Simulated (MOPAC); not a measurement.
# C2H6O3S (dimethyl sulfite) at PM6-DH+, part 2 of 2

MOPAC 23.2.5.

**3. The doublet cation: a structure relaxation at PM6-DH+**

Input file calc.mop:

```
PM6-DH+ DISP CHARGE=1 CYCLES=300 DOUBLET UHF GNORM=0.05 AUX(PRECISION=6) T=10M THREADS=1
C2H6O3S

C -1.130225 1 -1.353969 1 0.680617 1
O -0.214893 1 -1.321468 1 -0.414593 1
S 1.333924 1 -0.699398 1 -0.025833 1
O 1.945320 1 -0.541776 1 -1.333364 1
O 0.830478 1 0.789651 1 0.556190 1
C 0.280932 1 1.743378 1 -0.360751 1
H -2.088075 1 -1.612378 1 0.204859 1
H -1.206716 1 -0.375120 1 1.170590 1
H -0.842875 1 -2.134838 1 1.392591 1
H 0.996363 1 1.950048 1 -1.166682 1
H -0.665986 1 1.371064 1 -0.767822 1
H 0.121582 1 2.637884 1 0.254137 1
```

Launch:

```bash
$ mopac calc.mop
```

calc.out:

```text
MOPAC v23.2.5
PM6-DH+ CALCULATION RESULTS

 *  PM6-DH+    - CORRECT DISPERSION AND HYDROGEN BOND TERMS USING PM6-DH+
 *  DOUBLET    - SPIN STATE DEFINED AS A DOUBLET
 *  UHF        - UNRESTRICTED HARTREE-FOCK CALCULATION
 *
 *
 *
 *                 CHARGE ON SYSTEM = +1
 *
 *
 *
 *  THREADS=1  - MULTI-THREADING NOT USED
 *  CYCLES=    - DO A MAXIMUM OF 300 STEPS
 *  GNORM      - EXIT WHEN GRADIENT NORM DROPS BELOW 0.050
 *  AUX        - OUTPUT AUXILIARY INFORMATION
 *  DISP       - PRINT DISPERSION AND HYDROGEN BOND ENERGIES
PM6-DH+ DISP CHARGE=1 CYCLES=300 DOUBLET UHF GNORM=0.05 AUX(PRECISION=6) T=10M THREADS=1
 C2H6O3S

   ATOM   CHEMICAL          X               Y               Z
  NUMBER   SYMBOL      (ANGSTROMS)     (ANGSTROMS)     (ANGSTROMS)

     1       C         -1.13022500  *  -1.35396900  *   0.68061700  *
     2       O         -0.21489300  *  -1.32146800  *  -0.41459300  *
     3       S          1.33392400  *  -0.69939800  *  -0.02583300  *
     4       O          1.94532000  *  -0.54177600  *  -1.33336400  *
     5       O          0.83047800  *   0.78965100  *   0.55619000  *
     6       C          0.28093200  *   1.74337800  *  -0.36075100  *
     7       H         -2.08807500  *  -1.61237800  *   0.20485900  *
     8       H         -1.20671600  *  -0.37512000  *   1.17059000  *
     9       H         -0.84287500  *  -2.13483800  *   1.39259100  *
    10       H          0.99636300  *   1.95004800  *  -1.16668200  *
    11       H         -0.66598600  *   1.37106400  *  -0.76782200  *
    12       H          0.12158200  *   2.63788400  *   0.25413700  *

          CARTESIAN COORDINATES

    NO.       ATOM           X           Y           Z

     1         C         -1.1302     -1.3540      0.6806
     2         O         -0.2149     -1.3215     -0.4146
     3         S          1.3339     -0.6994     -0.0258
     4         O          1.9453     -0.5418     -1.3334
     5         O          0.8305      0.7897      0.5562
     6         C          0.2809      1.7434     -0.3608
     7         H         -2.0881     -1.6124      0.2049
     8         H         -1.2067     -0.3751      1.1706
     9         H         -0.8429     -2.1348      1.3926
    10         H          0.9964      1.9500     -1.1667
    11         H         -0.6660      1.3711     -0.7678
    12         H          0.1216      2.6379      0.2541

 "Third-Generation Hydrogen-Bonding Corrections for Semiempirical QM Methods and Force Fields"

           Empirical Formula: C2 H6 O3 S  =    12 atoms

      MOLECULAR POINT GROUP   :   C1

 DOUBLET STATE CALCULATION

          UHF CALCULATION, NO. OF ALPHA ELECTRONS =   19
                           NO. OF BETA  ELECTRONS =   18

          Geometry optimization using EF

          DIAGONAL MATRIX USED AS START HESSIAN

 CYCLE:     1 TIME:   0.008 TIME LEFT: 10.00M  GRAD.:   131.922 HEAT:  87.72076
 CYCLE:     2 TIME:   0.004 TIME LEFT: 10.00M  GRAD.:   103.396 HEAT:  81.35486
 CYCLE:     3 TIME:   0.004 TIME LEFT: 10.00M  GRAD.:   114.523 HEAT:  80.48183
 CYCLE:     4 TIME:   0.004 TIME LEFT: 10.00M  GRAD.:    66.859 HEAT:  77.71410
 CYCLE:     5 TIME:   0.004 TIME LEFT: 10.00M  GRAD.:    33.392 HEAT:  76.35279
 CYCLE:     6 TIME:   0.004 TIME LEFT: 10.00M  GRAD.:    27.586 HEAT:  75.77488
 CYCLE:     7 TIME:   0.000 TIME LEFT: 10.00M  GRAD.:    21.092 HEAT:  75.32460
 CYCLE:     8 TIME:   0.004 TIME LEFT: 10.00M  GRAD.:    27.261 HEAT:  75.06289
 CYCLE:     9 TIME:   0.004 TIME LEFT: 10.00M  GRAD.:    34.118 HEAT:  74.86021
 CYCLE:    10 TIME:   0.000 TIME LEFT: 10.00M  GRAD.:    19.522 HEAT:  74.25567
[... 109 lines of further cycles ...]
 CYCLE:   120 TIME:   0.004 TIME LEFT:  9.99M  GRAD.:     1.376 HEAT:  69.53534
 CYCLE:   121 TIME:   0.004 TIME LEFT:  9.99M  GRAD.:     0.388 HEAT:  69.53370
 CYCLE:   122 TIME:   0.004 TIME LEFT:  9.99M  GRAD.:     0.593 HEAT:  69.53328
 CYCLE:   123 TIME:   0.000 TIME LEFT:  9.99M  GRAD.:     0.855 HEAT:  69.53297
 CYCLE:   124 TIME:   0.004 TIME LEFT:  9.99M  GRAD.:     0.296 HEAT:  69.53230
 CYCLE:   125 TIME:   0.000 TIME LEFT:  9.99M  GRAD.:     0.231 HEAT:  69.53210
 CYCLE:   126 TIME:   0.004 TIME LEFT:  9.99M  GRAD.:     0.185 HEAT:  69.53197
 CYCLE:   127 TIME:   0.004 TIME LEFT:  9.99M  GRAD.:     0.129 HEAT:  69.53188
 CYCLE:   128 TIME:   0.000 TIME LEFT:  9.99M  GRAD.:     0.095 HEAT:  69.53183
 CYCLE:   129 TIME:   0.004 TIME LEFT:  9.99M  GRAD.:     0.044 HEAT:  69.53183

     GRADIENT =  0.04409 IS LESS THAN CUTOFF =  0.05000

 -------------------------------------------------------------------------------
 PM6-DH+ DISP CHARGE=1 CYCLES=300 DOUBLET UHF GNORM=0.05 AUX(PRECISION=6) T=10M THREADS=1
 C2H6O3S

     GEOMETRY OPTIMISED USING EIGENVECTOR FOLLOWING (EF).
     SCF FIELD WAS ACHIEVED

                              PM6-DH+ CALCULATION

          FINAL HEAT OF FORMATION =         69.53183 KCAL/MOL =     290.92117 KJ/MOL

          TOTAL ENERGY            =     -31523.06983 KCAL/MOL = ELECTRONIC ENERGY + CORE-CORE REPULSION
          ENERGY OF ATOMS         =      31593.27912 KCAL/MOL
                              SUM =         70.20928 KCAL/MOL
          DISPERSION ENERGY       =         -0.67745 KCAL/MOL
                              SUM =         69.53183 KCAL/MOL = FINAL HEAT OF FORMATION

          TOTAL ENERGY            =      -1366.96969 EV
          ELECTRONIC ENERGY       =      -4790.67959 EV
          CORE-CORE REPULSION     =       3423.70990 EV
          COSMO AREA              =        131.93 SQUARE ANGSTROMS
          COSMO VOLUME            =        118.06 CUBIC ANGSTROMS

          GRADIENT NORM           =          0.04409          =       0.01273 PER ATOM
          IONIZATION POTENTIAL    =         15.263565 EV
          ALPHA SOMO LUMO (EV)    =        -15.264 -5.859
          BETA  SOMO LUMO (EV)    =        -16.615 -7.179
          NO. OF ALPHA ELECTRONS  =         19
          NO. OF BETA  ELECTRONS  =         18
          MOLECULAR WEIGHT        =        110.1276         POINT GROUP:  C1

          MOLECULAR DIMENSIONS (Angstroms)

            Atom       Atom       Distance
            H    10    H     9     5.85198
            O     4    H    12     3.90505
            H     8    H    11     2.34264

          SCF CALCULATIONS        =        135

          WALL-CLOCK TIME         =      0.348 SECONDS
          COMPUTATION TIME        =      0.337 SECONDS

   ATOM   CHEMICAL          X               Y               Z
  NUMBER   SYMBOL      (ANGSTROMS)     (ANGSTROMS)     (ANGSTROMS)

     1       C         -1.11426028  *  -1.50428331  *   0.83445002  *
     2       O          0.17522780  *  -1.74073152  *   0.20192483  *
     3       S          1.12104774  *  -0.57028033  *  -0.30231384  *
     4       O          1.81722494  *  -0.55513586  *  -1.49865162  *
     5       O          0.28645835  *   0.71821826  *   0.18895996  *
     6       C          0.57329238  *   2.04143543  *  -0.33057456  *
     7       H         -1.80837582  *  -1.04245272  *   0.12275285  *
     8       H         -0.99514699  *  -0.91214625  *   1.74954202  *
     9       H         -1.43074621  *  -2.53926265  *   1.07481856  *
    10       H          1.54892355  *   2.38824972  *   0.03227550  *
    11       H          0.49537961  *   2.06340665  *  -1.42458005  *
    12       H         -0.23597344  *   2.64890028  *   0.12230387  *

                             CARTESIAN COORDINATES

   1    C       -1.114260280    -1.504283312     0.834450024
   2    O        0.175227797    -1.740731522     0.201924827
   3    S        1.121047740    -0.570280327    -0.302313844
   4    O        1.817224937    -0.555135856    -1.498651619
   5    O        0.286458352     0.718218255     0.188959961
   6    C        0.573292382     2.041435432    -0.330574556
   7    H       -1.808375818    -1.042452717     0.122752850
   8    H       -0.995146989    -0.912146248     1.749542020
   9    H       -1.430746210    -2.539262645     1.074818557
  10    H        1.548923550     2.388249722     0.032275502
  11    H        0.495379612     2.063406655    -1.424580050
  12    H       -0.235973437     2.648900280     0.122303871

           Empirical Formula: C2 H6 O3 S  =    12 atoms

      MOLECULAR POINT GROUP   :   C1

          ALPHA EIGENVALUES
 -38.79785 -36.46441 -35.43960 -31.00027 -30.14062 -27.16959 -23.81680 -22.58421
 -22.02261 -20.84137 -20.61641 -20.32385 -19.58449 -18.95835 -18.34900 -17.43587
 -17.10394 -16.79567 -15.26357  -5.85906  -5.30977  -4.57403  -2.38307  -2.31109
   0.33774   0.47650   0.53823   0.66752   0.69940   0.99036   1.07213   1.15521
   1.17556   1.36100   2.08603

           BETA EIGENVALUES
 -37.91045 -35.67843 -34.75560 -30.72823 -29.92391 -26.64604 -23.44269 -21.95642
 -21.57466 -20.49687 -20.41218 -20.05669 -19.28697 -18.78929 -17.99211 -17.12913
 -16.94730 -16.61547  -7.17929  -4.89675  -4.08157  -3.32259  -1.87667  -1.59421
   0.48485   0.53784   0.67142   0.67425   1.02971   1.10004   1.18278   1.24542
   1.47258   1.73040   3.00347

              NET ATOMIC CHARGES AND DIPOLE CONTRIBUTIONS

  ATOM NO.   TYPE          CHARGE      No. of ELECS.   s-Pop       p-Pop       d-Pop
    1          C          -0.184277        4.1843     1.12035     3.06392
    2          O          -0.503111        6.5031     1.85021     4.65290
    3          S           1.834656        4.1653     1.57451     2.14329     0.44755
    4          O          -0.494751        6.4948     1.86574     4.62901
    5          O          -0.552616        6.5526     1.85316     4.69945
    6          C          -0.191951        4.1920     1.11781     3.07414
    7          H           0.168279        0.8317     0.83172
    8          H           0.170088        0.8299     0.82991
    9          H           0.206733        0.7933     0.79327
   10          H           0.169962        0.8300     0.83004
   11          H           0.170538        0.8295     0.82946
   12          H           0.206450        0.7935     0.79355
 DIPOLE           X         Y         Z       TOTAL
 POINT-CHG.    -0.192     1.703     1.909     2.565
 HYBRID        -0.233    -0.206    -0.065     0.318
 SUM           -0.425     1.497     1.844     2.412

          ATOMIC ORBITAL ELECTRON POPULATIONS

     Atom    s        px        py        pz      x^2-y^2     xz        z^2       yz        xy
    1  C   1.12035   0.78620   1.19852   1.07921
    2  O   1.85021   1.41482   1.50692   1.73117
    3  S   1.57451   0.72732   0.70599   0.70998   0.03996   0.11462   0.09033   0.10049   0.10214
    4  O   1.86574   1.54223   1.67372   1.41306
    5  O   1.85316   1.67052   1.31739   1.71154
    6  C   1.11781   1.18439   0.75940   1.13035
    7  H   0.83172
    8  H   0.82991
    9  H   0.79327
   10  H   0.83004
   11  H   0.82946
   12  H   0.79355

                    (SZ)    =    0.500000
                    (S**2)  =    0.770688

          ATOMIC ORBITAL SPIN POPULATIONS

    Atom   Total    s     px     py     pz   x^2-y^2  xz     z^2    yz     xy
         Atomic
    1  C  0.0104 -0.001  0.015 -0.001 -0.003
    2  O  0.1656  0.011  0.030  0.128 -0.003
    3  S  0.5229  0.269  0.073  0.016  0.086 -0.001  0.084 -0.001 -0.005  0.001
    4  O  0.1494 -0.005 -0.035 -0.033  0.222
    5  O  0.1504  0.003  0.131  0.023 -0.007
    6  C -0.0103 -0.001 -0.002 -0.006 -0.002
    7  H -0.0008 -0.001
    8  H -0.0004 -0.000
    9  H  0.0064  0.006
   10  H  0.0004  0.000
   11  H -0.0002 -0.000
   12  H  0.0063  0.006

 *                    *
 * JOB ENDED NORMALLY *
 *                    *

 TOTAL JOB TIME:             0.35 SECONDS

 == MOPAC DONE ==
```

Wall time 0.36 s (1 thread of Intel Xeon 6975P-C (Granite Rapids), shared host).

The path in brief:

| step | energy from the first frame kept (eV) | largest force (eV/Å) |
| --- | --- | --- |
| 0 | 0.0000 | 4.3841 |
| 6 | -0.5375 | 0.5833 |
| 12 | -0.6167 | 0.2648 |
| 18 | -0.6411 | 0.1111 |
| 24 | -0.6765 | 0.2114 |
| 30 | -0.7052 | 0.1253 |
| 36 | -0.7403 | 0.1595 |
| 42 | -0.7476 | 0.0528 |
| 48 | -0.7574 | 0.1129 |
| 54 | -0.7635 | 0.0967 |
| 60 | -0.7665 | 0.0331 |
| 66 | -0.7680 | 0.0638 |
| 72 | -0.7755 | 0.1128 |
| 78 | -0.7820 | 0.0919 |
| 84 | -0.7852 | 0.0730 |
| 90 | -0.7871 | 0.0312 |
| 96 | -0.7873 | 0.0124 |
| 102 | -0.7874 | 0.0103 |
| 108 | -0.7876 | 0.0249 |
| 114 | -0.7884 | 0.0258 |
| 120 | -0.7887 | 0.0084 |
| 126 | -0.7887 | 0.0029 |
| 128 | -0.7887 | 0.0008 |

After the run. Bond lengths: C1–O2 1.456 Å, O2–S3 1.587 Å, S3–O4 1.384 Å, S3–O5 1.612 Å, O5–C6 1.450 Å, C1–H7 1.096 Å, C1–H8 1.096 Å, C1–H9 1.109 Å, C6–H10 1.097 Å, C6–H11 1.097 Å, C6–H12 1.109 Å. Some angles: C1–O2–S3 123.1°, O2–S3–O4 125.6°, O2–S3–O5 100.6°, O4–S3–O5 121.0°, S3–O5–C6 121.2°, O2–C1–H7 110.3°, O2–C1–H8 110.7°, O2–C1–H9 101.3°, O5–C6–H10 110.2°, O5–C6–H11 111.2°.

**4. What came out**

The summary covers parts 1 to 2.

Level: PM6-DH+.

```
                                                               quantity            value
                                run 1, PM6-DH+: total energy at the end     -50.53935 Eh
                                          run 1, PM6-DH+: dipole moment           3.65 D
                                            run 1, PM6-DH+: HOMO energy         -9.39 eV
                                            run 1, PM6-DH+: LUMO energy          0.14 eV
                                          run 1, PM6-DH+: HOMO–LUMO gap          9.52 eV
                                      run 1, PM6-DH+: dispersion energy     -3.06 kJ/mol
                                      run 1, PM6-DH+: heat of formation  -121.4 kcal/mol
                                doublet cation: total energy at the end     -50.23521 Eh
                             doublet cation: HOMO energy (over α and β)        -15.26 eV
                             doublet cation: LUMO energy (over α and β)         -7.18 eV
                                      doublet cation: dispersion energy     -2.83 kJ/mol
                                      doublet cation: heat of formation    69.5 kcal/mol
                                                   doublet cation: ⟨S²⟩            0.771
adiabatic ionisation energy (to the doublet cation, no zero-point term)         8.278 eV
```

The adiabatic ionisation energy (to the doublet cation, no zero-point term) is 8.28 eV (191 kcal/mol). The optimisation (run 1, PM6-DH+) took 95 steps and changed the energy by -0.177 eV. The measured heat of formation at 298 K is -115.5 kcal/mol (CRC Handbook of Chemistry and Physics); the method is off by -5.8 kcal/mol. The optimisation (doublet cation) took 128 steps and changed the energy by -0.789 eV.
